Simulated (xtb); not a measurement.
xtb input (GFN2-xTB):

```bash
xtb mol.xyz --gfn 2 --ohess tight --chrg 0 --uhf 0
```
mol.xyz:
```
2

B     -0.31144531    -0.30015086    -0.43317016
F      0.34746319     0.26938107     0.42459724
```

Output:

```
           -------------------------------------------------
          |                Calculation Setup                |
           -------------------------------------------------

           -------------------------------------------------
          |                 G F N 2 - x T B                 |
           -------------------------------------------------

        Reference                      10.1021/acs.jctc.8b01176
      * Hamiltonian:
        H0-scaling (s, p, d)           1.850000    2.230000    2.230000
        zeta-weighting                 0.500000
      * Dispersion:
        s8                             2.700000
        a1                             0.520000
        a2                             5.000000
        s9                             5.000000
      * Repulsion:
        kExp                           1.500000    1.000000
        rExp                           1.000000
      * Coulomb:
        alpha                          2.000000
        third order                    shell-resolved
        anisotropic                    true
        a3                             3.000000
        a5                             4.000000
        cn-shift                       1.200000
        cn-exp                         4.000000
        max-rad                        5.000000

          ...................................................
          :                      SETUP                      :
          :.................................................:
          :  # basis functions                   8          :
          :  # atomic orbitals                   8          :
          :  # shells                            4          :
          :  # electrons                        10          :
          :  max. iterations                   250          :
          :  Hamiltonian                  GFN2-xTB          :
          :  restarted?                      false          :
          :  GBSA solvation                  false          :
          :  PC potential                    false          :
          :  electronic temp.          300.0000000     K    :
          :  accuracy                    1.0000000          :
          :  -> integral cutoff          0.2500000E+02      :
          :  -> integral neglect         0.1000000E-07      :
          :  -> SCF convergence          0.1000000E-05 Eh   :
          :  -> wf. convergence          0.1000000E-03 e    :
          :  Broyden damping             0.4000000          :
          :  net charge                          0          :
          :  unpaired electrons                  0          :
          ...................................................

 iter      E             dE          RMSdq      gap      omega  full diag
   1     -5.9256711 -0.592567E+01  0.133E+01    2.78       0.0  T
   2     -5.9326626 -0.699153E-02  0.802E+00    2.93       1.0  T
   3     -5.9315393  0.112332E-02  0.145E+00    3.29       1.0  T
   4     -5.9333299 -0.179060E-02  0.634E-02    3.32       1.1  T
   5     -5.9333349 -0.497121E-05  0.171E-02    3.32       4.1  T
   6     -5.9333352 -0.288298E-06  0.286E-03    3.32      24.7  T
[...]
Topologies differ in total number of bonds
Writing topology from bond orders to xtbtopo.mol

molecular dipole:
                 x           y           z       tot (Debye)
 q only:       -0.228      -0.197      -0.296
   full:        0.332       0.287       0.432       1.564
molecular quadrupole (traceless):
                xx          xy          yy          xz          yz          zz
 q only:       -0.024      -0.000       0.017      -0.012       0.015       0.007
  q+dip:        0.197      -0.953       0.417      -1.418      -1.263      -0.614
   full:        0.307      -1.598       0.715      -2.389      -2.103      -1.022

           -------------------------------------------------
          |                Geometry Summary                 |
           -------------------------------------------------

      molecular mass/u    :       29.8094312
   center of mass at/Å    :        0.1101279       0.0642377       0.1156325
  moments of inertia/u·Å² :       -0.1117718E-14   0.1067049E+02   0.1067049E+02
rotational constants/cm⁻¹ :       -0.1508218E+17   0.1579837E+01   0.1579837E+01

 * 1 selected distances

     #   Z          #   Z                                           value/Å
     0   0          0   0                                         0.0000000 (max)
Molecule has the following symmetry elements: (Cinf) (sigma)
It seems to be the Cinfv point group

 * 0 distinct bonds (by element types)

   Z      Z             #   av. dist./Å        max./Å        min./Å

           -------------------------------------------------
          |               Frequency Printout                |
           -------------------------------------------------
 vibrational frequencies (cm⁻¹)
eigval :        0.00     0.00     0.00     0.00     0.00  1568.97
 reduced masses (amu)
   1: 16.03   2: 16.03   3: 16.03   4: 13.78   5: 13.78   6: 13.78
 IR intensities (km·mol⁻¹)
   1:  0.00   2:  0.00   3:  0.00   4:  9.68   5:  9.68   6: 95.67
 Raman intensities (Ä⁴*amu⁻¹)
   1:  0.00   2:  0.00   3:  0.00   4:  0.00   5:  0.00   6:  0.00
 output can be read by thermo (or use thermo option).
 writing <g98.out> molden fake output.
 recommended (thermochemical) frequency scaling factor: 1.0
           -------------------------------------------------
          |             Thermodynamic Functions             |
           -------------------------------------------------

cin symmetry found (for desy threshold:  0.10E+00) used in thermo

          ...................................................
          :                      SETUP                      :
          :.................................................:
          :  # frequencies                           1      :
          :  # imaginary freq.                       0      :
          :  linear?                              true      :
          :  only rotor calc.                    false      :
          :  symmetry                              cin      :
          :  rotational number                       1      :
          :  scaling factor                  1.0000000      :
          :  rotor cutoff                   50.0000000 cm⁻¹ :
          :  imag. cutoff                  -20.0000000 cm⁻¹ :
          :.................................................:

    mode    ω/cm⁻¹     T·S(HO)/kcal·mol⁻¹    T·S(FR)/kcal·mol⁻¹   T·S(vib)
   ------------------------------------------------------------------------
   ------------------------------------------------------------------------

   temp. (K)  partition function   enthalpy   heat capacity  entropy
                                   cal/mol     cal/K/mol   cal/K/mol   J/K/mol
 298.15  VIB   1.00                    2.311      0.059      0.009
         ROT   131.                  592.502      1.987     11.678
         INT   131.                  594.813      2.046     11.687
         TR   0.157E+27             1481.254      4.968     36.094
         TOT                        2076.0669     7.0141    47.7807   199.9145

       T/K    H(0)-H(T)+PV         H(T)/Eh          T*S/Eh         G(T)/Eh
   ------------------------------------------------------------------------
    298.15    0.330842E-02    0.688281E-02    0.227022E-01   -0.158194E-01
   ------------------------------------------------------------------------

         :::::::::::::::::::::::::::::::::::::::::::::::::::::
         ::                  THERMODYNAMIC                  ::
         :::::::::::::::::::::::::::::::::::::::::::::::::::::
         :: total free energy          -5.913544305118 Eh   ::
         ::.................................................::
         :: total energy               -5.897724953651 Eh   ::
         :: zero point energy           0.003574383765 Eh   ::
         :: G(RRHO) w/o ZPVE           -0.019393735232 Eh   ::
         :: G(RRHO) contrib.           -0.015819351467 Eh   ::
         :::::::::::::::::::::::::::::::::::::::::::::::::::::

optimized geometry written to: xtbopt.xyz

           -------------------------------------------------
          | TOTAL ENERGY               -5.897724953651 Eh   |
          | TOTAL ENTHALPY             -5.890842146638 Eh   |
          | TOTAL FREE ENERGY          -5.913544305118 Eh   |
          | GRADIENT NORM               0.000335518569 Eh/α |
          | HOMO-LUMO GAP               3.185573907237 eV   |
           -------------------------------------------------

------------------------------------------------------------------------
Note: The following floating-point exceptions are signalling: IEEE_DENORMAL
normal termination of xtb
------------------------------------------------------------------------
 total:
 SCF:
 ANC optimizer:
 analytical hessian:
```
